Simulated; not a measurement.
HfN (rock salt, Fm-3m), the unnamed program at the PBE level (PAW), all energies at zero smearing, with the estimated change up to a 700 eV cutoff added, with one set of potentials and settings (totals compare only within such a set). Cell of 2 atoms (1 Hf, 1 N): -16108.695 eV.

| element | reference phase | E (eV/atom) |
|---|---|---|
| Hf | P6_3/mmc, 2 atoms in the cell | -15721.3637 |
| N | Pa-3, 8 atoms in the cell | -384.0325 |

Formation energy per atom, worked out: (-16108.695 − 1×(-15721.3637) − 1×(-384.0325))/2 = -1.650 eV/atom (-159 kJ per mol of atoms), at 0 K, without zero-point energy or fitted corrections.

Measured, for comparison: ΔH_f (eV/atom) -1.94 [room temperature; 298 K; as given in Rico Friedrich, Stefano Curtarolo, The Journal of Chemical Physics (2024), arXiv:2310.18187] against -1.65. The calculation is for a static lattice.

The cell was relaxed with PBE under the symmetry of its start; of distortions, only those at the zone centre were tested. The run is not spin-polarised. The references are the lowest solids computed at this level, not always the standard phases (solids in place of the gases). Scalar-relativistic: spin–orbit coupling is off unless named, which matters more the heavier the elements.

Potentials: the later of the program's two PAW sets.
